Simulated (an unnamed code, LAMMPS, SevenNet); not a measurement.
# Surface energy (computed: mean of the (100), (110) and (111) faces) of bcc Ta: levels of theory against measurement

Reference value: 2.90 J/m² (measured, temperature not stated, averaged over many facets (from liquid surface tension), sources range from 2.90 to 3.15; as tabulated in Bhattarai et al. (2019), arXiv:1904.00263).

Question: What do Morse jacobson2022, SevenNet-0, SevenNet-l3i5, SNAP Ta06A.snap, LDA, PBE give, and how far is each from the reference?

Answer: 
```tsv
level (code)	value (J/m²)	difference (%)
Morse jacobson2022 (LAMMPS)	6.37	+120
SevenNet-0 (SevenNet)	2.59	-10.7
SevenNet-l3i5 (SevenNet)	2.24	-23
SNAP Ta06A.snap (LAMMPS)	2.53	-12.8
LDA (unnamed code)	2.86	-1.4
PBE (unnamed code)	2.53	-12.8
```

Leaving aside Morse jacobson2022, which can be fitted to such values or carry a doubt: Nearest, and too close to rank with a margin of 10.0 % (twice that across the reference) picked here for doubts on the reference and the settings, and for temperature and zero-point motion: LDA (-1.4 %), SevenNet-0 (-10.7 %). Farthest off: SevenNet-l3i5 (-23 %). Within 30 %: SevenNet-0, SevenNet-l3i5, SNAP Ta06A.snap, LDA, PBE.

Density-functional levels without +SOC have no spin–orbit coupling. Computed faces are unreconstructed. Morse jacobson2022: pair potentials favour close packing, so symmetry can be all that holds this lattice. Each level is taken at its own relaxed cell. The unnamed code's density-functional and Hartree–Fock values are scalar-relativistic unless marked +SOC, with PAW data made under PBE.

Empirical potentials (Morse jacobson2022) are fitted to chosen data, which need not cover the solid at hand: agreement can be built in, and what lay outside the fit can be far off. Machine-learned potentials (SNAP Ta06A.snap, SevenNet-0, SevenNet-l3i5) are trained on DFT data, which may include these solids.

Differences are worked out from the printed values.

The unnamed code is an electronic-structure program.
